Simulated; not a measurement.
# AlMgH (triplet): PBE, BLYP, r2SCAN, B97M-V, PBE0, B3LYP over vertical spin and charge gaps, def2-QZVPP

How well do these functionals follow the top wave-function level for AlMgH (triplet) over vertical spin and charge gaps?

Program: an electronic-structure code, Gaussian basis. Level of theory: def2-QZVPP, all electrons in the functionals. These are calculated values, not measurements.

The runs, in order: PBE, BLYP, r2SCAN, B97M-V, PBE0, B3LYP, at charge 0, triplet; charge 0, singlet; charge 0, quintet; charge 1, doublet; charge 1, quartet.

2 further runs of the same task are left out: 2 set aside as unsound or not needed.

### 1 The geometry

The geometry is a PBE0/def2-TZVP stationary point (not a proven minimum).

3 atoms, charge 0, spin multiplicity 3.

Atoms are counted from 1 here; the program's logs count them from 0.

Bond lengths: Al1–H3 1.606 Å.

No dispersion term is added; B97M-V holds VV10 nonlocal correlation. B3LYP takes the VWN-RPA correlation.

The geometry shown and the zero of energy belong to the point charge 0, triplet. The yardstick, UCCSD(T), and other wave-function levels (R restricted, U unrestricted, valence and pair active spaces) come from earlier runs.

### 2 PBE, charge 0, triplet

in.yaml reads:

```yaml
crystal:
  periodic: [false, false, false]
  atoms:
    - {symbol: Al, position_ang: [0.000000, 0.000000, 0.356700]}
    - {symbol: Mg, position_ang: [0.000000, 0.000000, -2.319100]}
    - {symbol: H, position_ang: [0.000000, 0.000000, 1.962400]}
basis:
  gaussian: {orbitals: "def2-QZVPP.json"}
magnetization: {spin_polarized: true, initial_magnetization: 2}
hamiltonian: {xc: {name: PBE}}
output: {orbitals: {seedname: orbitals}}
```

On the command line:

```bash
$ dft run in.yaml --threads 1 --pin off --events-out ev --progress --plain --max-ram 2393MiB
```

Output (excerpt; [...] marks lines left out):

```text
Functional definition: PBE
  name "PBE"
  cite "Perdew, Burke & Ernzerhof, Phys. Rev. Lett. 77, 3865 (1996) doi:10.1103/PhysRevLett.77.3865"
  parent pbe
[...]
784 factors; their error is unknown
[...]
mean field -12048.74779215 eV, -442.7833144269 hartree, gradient 7.6e-6 eV, S^2 2.006261; 6 other end points of the search recorded, 0 dependent functions left out
reference -12048.74784203 eV, -442.7833162598 hartree; 14, 12 occupied and 149, 151 virtual orbitals, 784 factors
Total energy: -12048.74784203 eV, -442.7833162598 hartree
```

Run time: 16 s. Hardware: 1 thread of Arm Neoverse V1, shared host; peak memory 0.28 GiB.

From the report: ⟨S²⟩ of the determinant 2.006 (pure triplet: 2.00).

### 3 PBE, charge 0, singlet

Changes to in.yaml since step 2:

```diff
@@ -8,3 +8,3 @@
   gaussian: {orbitals: "def2-QZVPP.json"}
-magnetization: {spin_polarized: true, initial_magnetization: 2}
+magnetization: {spin_polarized: true, initial_magnetization: 0}
 hamiltonian: {xc: {name: PBE}}
```

Same command.

Output (excerpt; [...] marks lines left out):

```text
Functional definition: PBE
  name "PBE"
  cite "Perdew, Burke & Ernzerhof, Phys. Rev. Lett. 77, 3865 (1996) doi:10.1103/PhysRevLett.77.3865"
  parent pbe
[...]
784 factors; their error is unknown
[...]
mean field -12048.67459592 eV, -442.7806245153 hartree, gradient 5.0e-6 eV, S^2 0.802072; 16 other end points of the search recorded, 0 dependent functions left out
reference -12048.67464227 eV, -442.7806262184 hartree; 13, 13 occupied and 150, 150 virtual orbitals, 784 factors
Total energy: -12048.67464227 eV, -442.7806262184 hartree
```

Run time: 44 s. Hardware: 1 thread of Arm Neoverse V1, shared host; peak memory 0.35 GiB.

From the report: ⟨S²⟩ of the determinant 0.802 (pure singlet: 0.00). The determinant is far from a pure spin state, so its energy mixes those of several spin states (harmless only where they are near-degenerate, as at dissociation).

From charge 0, triplet: +0.073 eV.

### 4 PBE, charge 0, quintet

Changes to in.yaml since step 3:

```diff
@@ -8,3 +8,3 @@
   gaussian: {orbitals: "def2-QZVPP.json"}
-magnetization: {spin_polarized: true, initial_magnetization: 0}
+magnetization: {spin_polarized: true, initial_magnetization: 4}
 hamiltonian: {xc: {name: PBE}}
```

Same command.

Output (excerpt; [...] marks lines left out):

```text
Functional definition: PBE
  name "PBE"
  cite "Perdew, Burke & Ernzerhof, Phys. Rev. Lett. 77, 3865 (1996) doi:10.1103/PhysRevLett.77.3865"
  parent pbe
[...]
784 factors; their error is unknown
[...]
mean field -12046.22773300 eV, -442.6907039612 hartree, gradient 1.6e-5 eV, S^2 6.000982; 0 other end points of the search recorded, 0 dependent functions left out
reference -12046.22778520 eV, -442.6907058798 hartree; 15, 11 occupied and 148, 152 virtual orbitals, 784 factors
Total energy: -12046.22778520 eV, -442.6907058798 hartree
```

Wall time 3.6 s (1 thread of Arm Neoverse V1, shared host).

From the report: ⟨S²⟩ of the determinant 6.001 (pure quintet: 6.00).

From charge 0, triplet: +2.520 eV.

### 5 PBE, charge 1, doublet

Changes to in.yaml since step 4:

```diff
@@ -8,3 +8,4 @@
   gaussian: {orbitals: "def2-QZVPP.json"}
-magnetization: {spin_polarized: true, initial_magnetization: 4}
+total_charge: 1
+magnetization: {spin_polarized: true, initial_magnetization: 1}
 hamiltonian: {xc: {name: PBE}}
```

Launched as before.

Output (excerpt; [...] marks lines left out):

```text
Functional definition: PBE
  name "PBE"
  cite "Perdew, Burke & Ernzerhof, Phys. Rev. Lett. 77, 3865 (1996) doi:10.1103/PhysRevLett.77.3865"
  parent pbe
[...]
784 factors; their error is unknown
[...]
mean field -12042.79945122 eV, -442.5647169298 hartree, gradient 7.1e-6 eV, S^2 0.752160; 5 other end points of the search recorded, 0 dependent functions left out
reference -12042.79950100 eV, -442.5647187592 hartree; 13, 12 occupied and 150, 151 virtual orbitals, 784 factors
Total energy: -12042.79950100 eV, -442.5647187592 hartree
```

It took 14 s on 1 thread of Arm Neoverse V1, shared host; peak memory 0.29 GiB.

From the report: ⟨S²⟩ of the determinant 0.752 (pure doublet: 0.75).

From charge 0, triplet: +5.948 eV.

### 6 PBE, charge 1, quartet

Changes to in.yaml since step 5:

```diff
@@ -9,3 +9,3 @@
 total_charge: 1
-magnetization: {spin_polarized: true, initial_magnetization: 1}
+magnetization: {spin_polarized: true, initial_magnetization: 3}
 hamiltonian: {xc: {name: PBE}}
```

Launched as before.

Output (excerpt; [...] marks lines left out):

```text
Functional definition: PBE
  name "PBE"
  cite "Perdew, Burke & Ernzerhof, Phys. Rev. Lett. 77, 3865 (1996) doi:10.1103/PhysRevLett.77.3865"
  parent pbe
[...]
784 factors; their error is unknown
[...]
mean field -12039.82947773 eV, -442.4555724171 hartree, gradient 1.9e-5 eV, S^2 3.753545; 5 other end points of the search recorded, 0 dependent functions left out
reference -12039.82953366 eV, -442.4555744726 hartree; 14, 11 occupied and 149, 152 virtual orbitals, 784 factors
Total energy: -12039.82953366 eV, -442.4555744726 hartree
```

It took 14 s on 1 thread of Arm Neoverse V1, shared host; peak memory 0.29 GiB.

From the report: ⟨S²⟩ of the determinant 3.754 (pure quartet: 3.75).

From charge 0, triplet: +8.918 eV.

### 7 BLYP, charge 0, triplet

Changes to in.yaml since step 6:

```diff
@@ -8,5 +8,3 @@
   gaussian: {orbitals: "def2-QZVPP.json"}
-total_charge: 1
-magnetization: {spin_polarized: true, initial_magnetization: 3}
-hamiltonian: {xc: {name: PBE}}
-output: {orbitals: {seedname: orbitals}}
+magnetization: {spin_polarized: true, initial_magnetization: 2}
+hamiltonian: {xc: {name: BLYP}}
```

Same command.

Output (excerpt; [...] marks lines left out):

```text
Functional definition: BLYP
  name "BLYP"
  cite "Becke, Phys. Rev. A 38, 3098 (1988) doi:10.1103/PhysRevA.38.3098"
  cite "Lee, Yang & Parr, Phys. Rev. B 37, 785 (1988) doi:10.1103/PhysRevB.37.785"
[...]
784 factors; their error is unknown
[...]
mean field -12056.07769436 eV, -443.0526833647 hartree, gradient 3.8e-5 eV, S^2 2.004850; 4 other end points of the search recorded, 0 dependent functions left out
reference -12056.07797942 eV, -443.0526938407 hartree; 14, 12 occupied and 149, 151 virtual orbitals, 784 factors
Total energy: -12056.07797942 eV, -443.0526938407 hartree
```

It took 12 s on 1 thread of Arm Neoverse V1, shared host; peak memory 0.28 GiB.

From the report: ⟨S²⟩ of the determinant 2.005 (pure triplet: 2.00).

### 8 BLYP, charge 0, singlet

Changes to in.yaml since step 7:

```diff
@@ -8,3 +8,3 @@
   gaussian: {orbitals: "def2-QZVPP.json"}
-magnetization: {spin_polarized: true, initial_magnetization: 2}
+magnetization: {spin_polarized: true, initial_magnetization: 0}
 hamiltonian: {xc: {name: BLYP}}
```

Launched as before.

Output (excerpt; [...] marks lines left out):

```text
Functional definition: BLYP
  name "BLYP"
  cite "Becke, Phys. Rev. A 38, 3098 (1988) doi:10.1103/PhysRevA.38.3098"
  cite "Lee, Yang & Parr, Phys. Rev. B 37, 785 (1988) doi:10.1103/PhysRevB.37.785"
[...]
784 factors; their error is unknown
[...]
mean field -12056.14725438 eV, -443.0552396483 hartree, gradient 9.1e-6 eV, S^2 0.700464; 17 other end points of the search recorded, 0 dependent functions left out
reference -12056.14753745 eV, -443.0552500510 hartree; 13, 13 occupied and 150, 150 virtual orbitals, 784 factors
Total energy: -12056.14753745 eV, -443.0552500510 hartree
```

It took 38 s on 1 thread of Arm Neoverse V1, shared host; peak memory 0.35 GiB.

From the report: ⟨S²⟩ of the determinant 0.700 (pure singlet: 0.00). The determinant is far from a pure spin state, so its energy mixes those of several spin states (harmless only where they are near-degenerate, as at dissociation).

From charge 0, triplet: -0.070 eV.

### 9 BLYP, charge 0, quintet

Changes to in.yaml since step 8:

```diff
@@ -8,3 +8,3 @@
   gaussian: {orbitals: "def2-QZVPP.json"}
-magnetization: {spin_polarized: true, initial_magnetization: 0}
+magnetization: {spin_polarized: true, initial_magnetization: 4}
 hamiltonian: {xc: {name: BLYP}}
```

The command is unchanged.

Output (excerpt; [...] marks lines left out):

```text
Functional definition: BLYP
  name "BLYP"
  cite "Becke, Phys. Rev. A 38, 3098 (1988) doi:10.1103/PhysRevA.38.3098"
  cite "Lee, Yang & Parr, Phys. Rev. B 37, 785 (1988) doi:10.1103/PhysRevB.37.785"
[...]
784 factors; their error is unknown
[...]
mean field -12053.25816278 eV, -442.9490674904 hartree, gradient 8.4e-5 eV, S^2 6.001625; 0 other end points of the search recorded, 0 dependent functions left out
reference -12053.25845024 eV, -442.9490780545 hartree; 15, 11 occupied and 148, 152 virtual orbitals, 784 factors
Total energy: -12053.25845024 eV, -442.9490780545 hartree
```

Wall time 4.7 s (1 thread of Arm Neoverse V1, shared host); peak memory 0.27 GiB.

From the report: ⟨S²⟩ of the determinant 6.002 (pure quintet: 6.00).

From charge 0, triplet: +2.820 eV.

### 10 BLYP, charge 1, doublet

Changes to in.yaml since step 9:

```diff
@@ -8,3 +8,4 @@
   gaussian: {orbitals: "def2-QZVPP.json"}
-magnetization: {spin_polarized: true, initial_magnetization: 4}
+total_charge: 1
+magnetization: {spin_polarized: true, initial_magnetization: 1}
 hamiltonian: {xc: {name: BLYP}}
```

The command is unchanged.

Output (excerpt; [...] marks lines left out):

```text
Functional definition: BLYP
  name "BLYP"
  cite "Becke, Phys. Rev. A 38, 3098 (1988) doi:10.1103/PhysRevA.38.3098"
  cite "Lee, Yang & Parr, Phys. Rev. B 37, 785 (1988) doi:10.1103/PhysRevB.37.785"
[...]
784 factors; their error is unknown
[...]
mean field -12050.40844206 eV, -442.8443421856 hartree, gradient 1.0e-5 eV, S^2 0.752242; 5 other end points of the search recorded, 0 dependent functions left out
reference -12050.40875564 eV, -442.8443537093 hartree; 13, 12 occupied and 150, 151 virtual orbitals, 784 factors
Total energy: -12050.40875564 eV, -442.8443537093 hartree
```

Run time: 14 s. Hardware: 1 thread of Arm Neoverse V1, shared host; peak memory 0.28 GiB.

From the report: ⟨S²⟩ of the determinant 0.752 (pure doublet: 0.75).

From charge 0, triplet: +5.669 eV.

### 11 BLYP, charge 1, quartet

Changes to in.yaml since step 10:

```diff
@@ -9,3 +9,3 @@
 total_charge: 1
-magnetization: {spin_polarized: true, initial_magnetization: 1}
+magnetization: {spin_polarized: true, initial_magnetization: 3}
 hamiltonian: {xc: {name: BLYP}}
```

Same command.

Output (excerpt; [...] marks lines left out):

```text
Functional definition: BLYP
  name "BLYP"
  cite "Becke, Phys. Rev. A 38, 3098 (1988) doi:10.1103/PhysRevA.38.3098"
  cite "Lee, Yang & Parr, Phys. Rev. B 37, 785 (1988) doi:10.1103/PhysRevB.37.785"
[...]
784 factors; their error is unknown
[...]
mean field -12047.23176405 eV, -442.7276014217 hartree, gradient 9.4e-6 eV, S^2 3.754215; 5 other end points of the search recorded, 0 dependent functions left out
reference -12047.23207256 eV, -442.7276127594 hartree; 14, 11 occupied and 149, 152 virtual orbitals, 784 factors
Total energy: -12047.23207256 eV, -442.7276127594 hartree
```

Wall time 17 s (1 thread of Arm Neoverse V1, shared host); peak memory 0.28 GiB.

From the report: ⟨S²⟩ of the determinant 3.754 (pure quartet: 3.75).

From charge 0, triplet: +8.846 eV.

### 12 r2SCAN, charge 0, triplet

Changes to in.yaml since step 11:

```diff
@@ -8,4 +8,3 @@
   gaussian: {orbitals: "def2-QZVPP.json"}
-total_charge: 1
-magnetization: {spin_polarized: true, initial_magnetization: 3}
-hamiltonian: {xc: {name: BLYP}}
+magnetization: {spin_polarized: true, initial_magnetization: 2}
+hamiltonian: {xc: {name: r2SCAN}}
```

The command is unchanged.

Output (excerpt; [...] marks lines left out):

```text
Functional definition: r2SCAN
  name "r2SCAN"
  cite "Furness, Kaplan, Ning, Perdew & Sun, J. Phys. Chem. Lett. 11, 8208 (2020) doi:10.1021/acs.jpclett.0c02405"
  cite "Furness, Kaplan, Ning, Perdew & Sun, J. Phys. Chem. Lett. 11, 9248 (2020) doi:10.1021/acs.jpclett.0c03077"
  parent r2scan
[...]
784 factors; their error is unknown
[...]
mean field -12054.32176242 eV, -442.9881540562 hartree, gradient 2.8e-5 eV, S^2 2.015255; 8 other end points of the search recorded, 0 dependent functions left out
reference -12054.32179111 eV, -442.9881551107 hartree; 14, 12 occupied and 149, 151 virtual orbitals, 784 factors
Total energy: -12054.32179111 eV, -442.9881551107 hartree
```

Run time: 33 s. Hardware: 1 thread of Arm Neoverse V1, shared host; peak memory 0.33 GiB.

From the report: ⟨S²⟩ of the determinant 2.015 (pure triplet: 2.00).

### 13 r2SCAN, charge 0, singlet

Changes to in.yaml since step 12:

```diff
@@ -8,3 +8,3 @@
   gaussian: {orbitals: "def2-QZVPP.json"}
-magnetization: {spin_polarized: true, initial_magnetization: 2}
+magnetization: {spin_polarized: true, initial_magnetization: 0}
 hamiltonian: {xc: {name: r2SCAN}}
```

Launched as before.

Output (excerpt; [...] marks lines left out):

```text
Functional definition: r2SCAN
  name "r2SCAN"
  cite "Furness, Kaplan, Ning, Perdew & Sun, J. Phys. Chem. Lett. 11, 8208 (2020) doi:10.1021/acs.jpclett.0c02405"
  cite "Furness, Kaplan, Ning, Perdew & Sun, J. Phys. Chem. Lett. 11, 9248 (2020) doi:10.1021/acs.jpclett.0c03077"
  parent r2scan
[...]
784 factors; their error is unknown
[...]
mean field -12054.16352127 eV, -442.9823388012 hartree, gradient 5.9e-6 eV, S^2 1.017793; 15 other end points of the search recorded, 0 dependent functions left out
reference -12054.16355183 eV, -442.9823399242 hartree; 13, 13 occupied and 150, 150 virtual orbitals, 784 factors
Total energy: -12054.16355183 eV, -442.9823399242 hartree
```

It took 1.9 min on 1 thread of Arm Neoverse V1, shared host; peak memory 0.4 GiB.

From the report: ⟨S²⟩ of the determinant 1.018 (pure singlet: 0.00). The determinant is far from a pure spin state, so its energy mixes those of several spin states (harmless only where they are near-degenerate, as at dissociation).

From charge 0, triplet: +0.158 eV.

### 14 r2SCAN, charge 0, quintet

Changes to in.yaml since step 13:

```diff
@@ -8,3 +8,3 @@
   gaussian: {orbitals: "def2-QZVPP.json"}
-magnetization: {spin_polarized: true, initial_magnetization: 0}
+magnetization: {spin_polarized: true, initial_magnetization: 4}
 hamiltonian: {xc: {name: r2SCAN}}
```

Same command.

Output (excerpt; [...] marks lines left out):

```text
Functional definition: r2SCAN
  name "r2SCAN"
  cite "Furness, Kaplan, Ning, Perdew & Sun, J. Phys. Chem. Lett. 11, 8208 (2020) doi:10.1021/acs.jpclett.0c02405"
  cite "Furness, Kaplan, Ning, Perdew & Sun, J. Phys. Chem. Lett. 11, 9248 (2020) doi:10.1021/acs.jpclett.0c03077"
  parent r2scan
[...]
784 factors; their error is unknown
[...]
mean field -12052.05196519 eV, -442.9047405464 hartree, gradient 1.3e-5 eV, S^2 6.001768; 0 other end points of the search recorded, 0 dependent functions left out
reference -12052.05199463 eV, -442.9047416285 hartree; 15, 11 occupied and 148, 152 virtual orbitals, 784 factors
Total energy: -12052.05199463 eV, -442.9047416285 hartree
```

It took 9 s on 1 thread of Arm Neoverse V1, shared host; peak memory 0.31 GiB.

From the report: ⟨S²⟩ of the determinant 6.002 (pure quintet: 6.00).

From charge 0, triplet: +2.270 eV.

### 15 r2SCAN, charge 1, doublet

Changes to in.yaml since step 14:

```diff
@@ -8,3 +8,4 @@
   gaussian: {orbitals: "def2-QZVPP.json"}
-magnetization: {spin_polarized: true, initial_magnetization: 4}
+total_charge: 1
+magnetization: {spin_polarized: true, initial_magnetization: 1}
 hamiltonian: {xc: {name: r2SCAN}}
```

The command is unchanged.

Output (excerpt; [...] marks lines left out):

```text
Functional definition: r2SCAN
  name "r2SCAN"
  cite "Furness, Kaplan, Ning, Perdew & Sun, J. Phys. Chem. Lett. 11, 8208 (2020) doi:10.1021/acs.jpclett.0c02405"
  cite "Furness, Kaplan, Ning, Perdew & Sun, J. Phys. Chem. Lett. 11, 9248 (2020) doi:10.1021/acs.jpclett.0c03077"
  parent r2scan
[...]
784 factors; their error is unknown
[...]
mean field -12048.27214871 eV, -442.7658348528 hartree, gradient 5.5e-6 eV, S^2 0.756087; 5 other end points of the search recorded, 0 dependent functions left out
reference -12048.27216816 eV, -442.7658355678 hartree; 13, 12 occupied and 150, 151 virtual orbitals, 784 factors
Total energy: -12048.27216816 eV, -442.7658355678 hartree
```

Run time: 34 s. Hardware: 1 thread of Arm Neoverse V1, shared host; peak memory 0.36 GiB.

From the report: ⟨S²⟩ of the determinant 0.756 (pure doublet: 0.75).

From charge 0, triplet: +6.050 eV.

### 16 r2SCAN, charge 1, quartet

Changes to in.yaml since step 15:

```diff
@@ -9,3 +9,3 @@
 total_charge: 1
-magnetization: {spin_polarized: true, initial_magnetization: 1}
+magnetization: {spin_polarized: true, initial_magnetization: 3}
 hamiltonian: {xc: {name: r2SCAN}}
```

Launched as before.

Output (excerpt; [...] marks lines left out):

```text
Functional definition: r2SCAN
  name "r2SCAN"
  cite "Furness, Kaplan, Ning, Perdew & Sun, J. Phys. Chem. Lett. 11, 8208 (2020) doi:10.1021/acs.jpclett.0c02405"
  cite "Furness, Kaplan, Ning, Perdew & Sun, J. Phys. Chem. Lett. 11, 9248 (2020) doi:10.1021/acs.jpclett.0c03077"
  parent r2scan
[...]
784 factors; their error is unknown
[...]
mean field -12045.51059466 eV, -442.6643496136 hartree, gradient 4.6e-5 eV, S^2 3.758039; 9 other end points of the search recorded, 0 dependent functions left out
reference -12045.51061669 eV, -442.6643504230 hartree; 14, 11 occupied and 149, 152 virtual orbitals, 784 factors
Total energy: -12045.51061669 eV, -442.6643504230 hartree
```

Wall time 35 s (1 thread of Arm Neoverse V1, shared host); peak memory 0.33 GiB.

From the report: ⟨S²⟩ of the determinant 3.758 (pure quartet: 3.75).

From charge 0, triplet: +8.811 eV.

### 17 B97M-V, charge 0, triplet

Changes to in.yaml since step 16:

```diff
@@ -8,4 +8,3 @@
   gaussian: {orbitals: "def2-QZVPP.json"}
-total_charge: 1
-magnetization: {spin_polarized: true, initial_magnetization: 3}
-hamiltonian: {xc: {name: r2SCAN}}
+magnetization: {spin_polarized: true, initial_magnetization: 2}
+hamiltonian: {xc: {name: B97M-V}}
```

The command is unchanged.

Output (excerpt; [...] marks lines left out):

```text
Functional definition: B97M-V
  name "B97M-V"
  cite "Mardirossian & Head-Gordon, J. Chem. Phys. 142, 074111 (2015) doi:10.1063/1.4907719"
  cite "Becke, J. Chem. Phys. 107, 8554 (1997) doi:10.1063/1.475007"
  cite "Vydrov & Van Voorhis, J. Chem. Phys. 133, 244103 (2010) doi:10.1063/1.3521275"
  # Of w^i u^j: cxij and so on, Table III.
[...]
  gx(w, u) = cx00 + cx01*u + cx02*u^2 + (cx10 + cx11*u)*w
[...]
  gos(w, u) = cos00 + cos01*u + cos03*u^3 + cos10*w + cos32*w^3*u^2
[...]
      + integral(e_c_pw_mod_opposite_spin*gos(b97_w_opposite, b97_u_opposite)) + vv10(b, c)
784 factors; their error is unknown
[...]
mean field -12052.98605250 eV, -442.9390676220 hartree, gradient 6.0e-5 eV, S^2 2.003354; 4 other end points of the search recorded, 0 dependent functions left out
reference -12052.98612282 eV, -442.9390702062 hartree; 14, 12 occupied and 149, 151 virtual orbitals, 784 factors
Total energy: -12052.98612282 eV, -442.9390702062 hartree
```

It took 37 s on 1 thread of Arm Neoverse V1, shared host; peak memory 0.4 GiB.

From the report: ⟨S²⟩ of the determinant 2.003 (pure triplet: 2.00).

### 18 B97M-V, charge 0, singlet

Changes to in.yaml since step 17:

```diff
@@ -8,3 +8,3 @@
   gaussian: {orbitals: "def2-QZVPP.json"}
-magnetization: {spin_polarized: true, initial_magnetization: 2}
+magnetization: {spin_polarized: true, initial_magnetization: 0}
 hamiltonian: {xc: {name: B97M-V}}
```

Launched as before.

Output (excerpt; [...] marks lines left out):

```text
Functional definition: B97M-V
  name "B97M-V"
  cite "Mardirossian & Head-Gordon, J. Chem. Phys. 142, 074111 (2015) doi:10.1063/1.4907719"
  cite "Becke, J. Chem. Phys. 107, 8554 (1997) doi:10.1063/1.475007"
  cite "Vydrov & Van Voorhis, J. Chem. Phys. 133, 244103 (2010) doi:10.1063/1.3521275"
  # Of w^i u^j: cxij and so on, Table III.
[...]
  gx(w, u) = cx00 + cx01*u + cx02*u^2 + (cx10 + cx11*u)*w
[...]
  gos(w, u) = cos00 + cos01*u + cos03*u^3 + cos10*w + cos32*w^3*u^2
[...]
      + integral(e_c_pw_mod_opposite_spin*gos(b97_w_opposite, b97_u_opposite)) + vv10(b, c)
784 factors; their error is unknown
[...]
mean field -12052.95153462 eV, -442.9377991135 hartree, gradient 3.1e-6 eV, S^2 0.747389; 17 other end points of the search recorded, 0 dependent functions left out
reference -12052.95160144 eV, -442.9378015690 hartree; 13, 13 occupied and 150, 150 virtual orbitals, 784 factors
Total energy: -12052.95160144 eV, -442.9378015690 hartree
```

Run time: 2.3 min. Hardware: 1 thread of Arm Neoverse V1, shared host; peak memory 0.49 GiB.

From the report: ⟨S²⟩ of the determinant 0.747 (pure singlet: 0.00). The determinant is far from a pure spin state, so its energy mixes those of several spin states (harmless only where they are near-degenerate, as at dissociation).

From charge 0, triplet: +0.035 eV.

(Continued in part 2 of 2.)
